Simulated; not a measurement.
**LiH (singlet): one geometry, many settings**

What do other methods and options give for LiH (singlet) at this geometry, and how long do they take?

Method: the settings change from run to run; program: unnamed code, Gaussian basis.

22 further runs of the same task are left out: 10 for a known fault of the program, 1 for a mislabelled method, 1 that didn't finish, 10 set aside as unsound or not needed.

## 1. The geometry

The geometry is an MP2(full)/6-31G* stationary point (not a proven minimum).

2 atoms, charge 0, spin multiplicity 1.

Atoms are counted from 1 here; the program's logs count them from 0.

Bond lengths: Li1–H2 1.640 Å.

## 2. HF/6-31G*

in.yaml reads:

```yaml
crystal:
  periodic: [false, false, false]
  atoms:
    - {symbol: Li, position_ang: [0.000000, 0.000000, 0.000000]}
    - {symbol: H, position_ang: [0.000000, 0.000000, 1.640000]}
basis:
  gaussian: {orbitals: "6-31G*"}
magnetization: {spin_polarized: false}
hamiltonian: {xc: hf}
scf: {lower_state_search: full}
output: {forces: true, orbitals: {seedname: orbitals}}
```

The run is started by

```bash
$ dft run in.yaml --threads 1 --pin off --events-out ev --progress --plain --max-ram 2393MiB
```

Standard output:

```text
Functional definition: HF
  name "HF"
  cite "Fock, Z. Phys. 61, 126 (1930) doi:10.1007/BF01340294"
  parent pbe
  exchange = exact_x
  correlation = 0
173 factors; integrals over basis functions are off by at most 3.2e-4 eV
mean field evaluation 1: about -216.9683 eV, gradient 5.4e0 eV
mean field evaluation 2: about -216.9850 eV, gradient 5.5e0 eV
mean field evaluation 4: about -217.1698 eV, gradient 2.1e-1 eV
mean field evaluation 8: about -217.1704 eV, gradient 8.9e-6 eV
mean field -217.17042946 eV, -7.9808660792 hartree, gradient 1.1e-5 eV, S^2 0.000000; 0 other end points of the search recorded, 0 dependent functions left out
the calculation of the forces begins
reference -217.17042946 eV, -7.9808660792 hartree; 2, 2 occupied and 15, 15 virtual orbitals, 173 factors
Total energy: -217.17042946 eV, -7.9808660792 hartree
Atom 0 at     0.000000     0.000000     0.000000 Å, force     0.000000     0.000000     0.028351 eV/Å
Atom 1 at     0.000000     0.000000     1.640000 Å, force    -0.000000     0.000000    -0.028351 eV/Å
Dipole moment:    -0.000000    -0.000000    -1.246972 e Å
```

Wall time 0.48 s (1 thread of Arm Neoverse V1, shared host).

## 3. CISD/def2-SVP

in.yaml reads:

```yaml
crystal:
  periodic: [false, false, false]
  atoms:
    - {symbol: Li, position_ang: [0.000000, 0.000000, 0.000000]}
    - {symbol: H, position_ang: [0.000000, 0.000000, 1.640000]}
basis:
  gaussian: {orbitals: def2-SVP, point_charges: [{charge: -1.00, position_ang: [2.828, 0.332, -0.811]}]}
correlation: {active_space: {ras: {orbitals: [2, 0, 12], electrons: 4, max_holes: 2, max_particles: 2}, fixed_orbitals: true}}
accuracy: high
output: {forces: true}
```

The command is unchanged.

Standard output:

```text
Functional definition: HF
  name "HF"
  cite "Fock, Z. Phys. 61, 126 (1930) doi:10.1007/BF01340294"
  parent pbe
  exchange = exact_x
  correlation = 0
287 factors; integrals over basis functions are off by at most 4.0e-9 eV
mean field evaluation 1: about -217.8067 eV, gradient 6.3e0 eV
mean field evaluation 2: about -217.8065 eV, gradient 6.3e0 eV
mean field evaluation 4: about -218.0097 eV, gradient 2.2e-1 eV
mean field evaluation 8: about -218.0102 eV, gradient 5.9e-8 eV
mean field -218.01022630 eV, -8.0117280440 hartree, gradient 1.2e-8 eV, S^2 0.000000; 0 other end points of the search recorded, 0 dependent functions left out
reference -218.01022630 eV, -8.0117280440 hartree; 2, 2 occupied and 12, 12 virtual orbitals, 287 factors
state -218.79936969 eV, -8.0407285285 hartree
the calculation of the forces begins
Total energy: -218.79936969 eV, -8.0407285285 hartree
Atom 0 at     0.000000     0.000000     0.000000 Å, force     1.377452     0.161709     0.059309 eV/Å
Atom 1 at     0.000000     0.000000     1.640000 Å, force    -0.614767    -0.072172     0.078485 eV/Å
Dipole moment:     0.205277     0.024099    -1.253174 e Å
```

It took 0.66 s on 1 thread of Arm Neoverse V1, shared host.

From the report: 757 determinants.

## 4. NEVPT4(SD)(2,3)/6-31G*

in.yaml reads:

```yaml
crystal:
  periodic: [false, false, false]
  atoms:
    - {symbol: Li, position_ang: [0.000000, 0.000000, 0.000000]}
    - {symbol: H, position_ang: [0.000000, 0.000000, 1.640000]}
basis:
  gaussian: {orbitals: "6-31G*"}
correlation: {method: fic_nevpt4_sd, electrons: outside_noble_gas, active_space: {window: {electrons: 2, orbitals: 3}, states: [{multiplicity: 1, weights: [1, 0.5, 1, 0.5]}], root: 2}}
```

Same command.

Standard output (excerpt; [...] marks lines left out):

```text
Functional definition: HF
  name "HF"
  cite "Fock, Z. Phys. 61, 126 (1930) doi:10.1007/BF01340294"
  parent pbe
[...]
278 factors; integrals over basis functions are off by at most 2.4e-7 eV
[...]
mean field -217.17042838 eV, -7.9808660397 hartree, gradient 8.9e-6 eV, S^2 0.000000; 0 other end points of the search recorded, 0 dependent functions left out
reference -217.17042838 eV, -7.9808660397 hartree; 2, 2 occupied and 15, 15 virtual orbitals, 278 factors
state -217.16306953 eV, -7.9805956068 hartree
state -213.33452063 eV, -7.8398990297 hartree
state -213.08491562 eV, -7.8307262148 hartree
state -202.36878841 eV, -7.4369158038 hartree
state -217.16306953 eV, -7.9805956068 hartree; corrected -217.72003287 eV, -8.0010636322 hartree
state -213.33452063 eV, -7.8398990297 hartree; corrected -214.57789740 eV, -7.8855922833 hartree
state -213.08491562 eV, -7.8307262148 hartree; corrected -213.44019442 eV, -7.8437824699 hartree
state -202.36878841 eV, -7.4369158038 hartree; corrected -202.88794636 eV, -7.4559945062 hartree
an earlier search ended where averaged states of different weights were degenerate, so these states were given the mean of their weights and the orbitals were optimised with it; in the result, neighbours among these states lie up to 2.5e-1 eV apart
WARN: the results are in doubt because a perturber of the state at -202.36878841 eV, -7.4369158038 hartree has the amplitude 0.62; its orbitals belong in the active space
Total energy: -213.44019442 eV, -7.8437824699 hartree
In doubt: a perturber of the state at -202.36878841 eV, -7.4369158038 hartree has the amplitude 0.62; its orbitals belong in the active space
```

It took 0.63 s on 1 thread of Arm Neoverse V1, shared host.

From the report: 5 determinants; active occupations (of the averaged states) 1.15, 0.50, 0.35. The program marks this result as in doubt; its last lines say why.

## 5. NEVPT2(2,8)/def2-SVPD

in.yaml reads:

```yaml
crystal:
  periodic: [false, false, false]
  atoms:
    - {symbol: Li, position_ang: [0.000000, 0.000000, 0.000000]}
    - {symbol: H, position_ang: [0.000000, 0.000000, 1.640000]}
basis:
  gaussian: {orbitals: def2-SVPD}
correlation: {method: sc_nevpt2, electrons: outside_noble_gas, active_space: {window: {electrons: 2, orbitals: 8}}}
```

Launched as before.

Standard output:

```text
Functional definition: HF
  name "HF"
  cite "Fock, Z. Phys. 61, 126 (1930) doi:10.1007/BF01340294"
  parent pbe
  exchange = exact_x
  correlation = 0
246 factors; integrals over basis functions are off by at most 6.8e-4 eV
mean field evaluation 1: about -216.9319 eV, gradient 6.3e0 eV
mean field evaluation 2: about -216.9319 eV, gradient 6.3e0 eV
mean field evaluation 4: about -217.1299 eV, gradient 2.3e-1 eV
mean field evaluation 8: about -217.1310 eV, gradient 8.7e-7 eV
mean field -217.13097319 eV, -7.9794160879 hartree, gradient 8.7e-7 eV, S^2 0.000000; 0 other end points of the search recorded, 0 dependent functions left out
reference -217.13097319 eV, -7.9794160879 hartree; 2, 2 occupied and 18, 18 virtual orbitals, 246 factors
state -217.99581510 eV, -8.0111984421 hartree
state -217.99581510 eV, -8.0111984421 hartree; corrected -218.00027170 eV, -8.0113622192 hartree
Total energy: -218.00027170 eV, -8.0113622192 hartree
```

Wall time 0.73 s (1 thread of Arm Neoverse V1, shared host).

From the report: 24 determinants; active occupations 1.94, 0.03, 0.01, 0.01, 0.01, 0.00, 0.00, 0.00.

## 6. The runs in one table

Where basis and cores are those of an earlier FCI/6-31G* run (-217.7706 eV), and the state is the same kind, the miss against it is given. † marks a result that the program doubts.

| level | correlated | functions | energy (eV) | from FCI (meV) | time |
| --- | --- | --- | --- | --- | --- |
| HF/6-31G* |  | 17 | -217.1704 | 600.2 | 0.48 s |
| CISD/def2-SVP (beside a point charge) | all | 14 | -218.7994 |  | 0.66 s |
| NEVPT4(SD)(2,3)/6-31G* (excited root 2 of an average) † | outside noble gas | 17 | -213.4402 |  | 0.63 s |
| NEVPT2(2,8)/def2-SVPD | outside noble gas | 20 | -218.0003 |  | 0.73 s |

## 7. What came out

```
quantity                          value
    runs                              4
quickest              HF/6-31G*, 0.48 s
 slowest  NEVPT2(2,8)/def2-SVPD, 0.73 s
```

What this shows: Total energies in different bases, with other cores or another treatment of relativity can't be set against each other. The times lie within a factor of two. Hartree-Fock, CASSCF and CASCI lack dynamic correlation by design.
